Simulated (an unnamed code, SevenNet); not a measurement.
For rutile GeO₂, the machine-learned potential SevenNet-0 (trained on PBE and PBE+U data) gives:

| Quantity | Value |
|---|---|
| lattice parameter a | 4.484 Å |
| lattice parameter c | 2.909 Å |

Question: What does r²SCAN+rVV10 in the unnamed code (PAW) give for the same quantities?

Answer: 
- lattice constant a: 4.397 Å (falls by 1.9 %)
- lattice parameter c: 2.869 Å (falls by 1.4 %)

For comparison: lattice constant a 4.397 Å (measured, temperature not stated, no zero-point or thermal correction; as tabulated in Saito and Ono (2011), arXiv:1008.4998); lattice parameter c 2.862 Å (measured, room temperature, no zero-point or thermal correction; as tabulated in Hiroi (2015), arXiv:1503.02262).

Changes are worked out from the printed values.

Unless a cell is named, each level is at its own relaxed cell (SevenNet-0 9.75, r²SCAN+rVV10 9.25 Å³/atom).

The unnamed code's density-functional and Hartree–Fock values are scalar-relativistic unless marked +SOC, with PAW data made under PBE.

The unnamed code is a program for electronic structure.
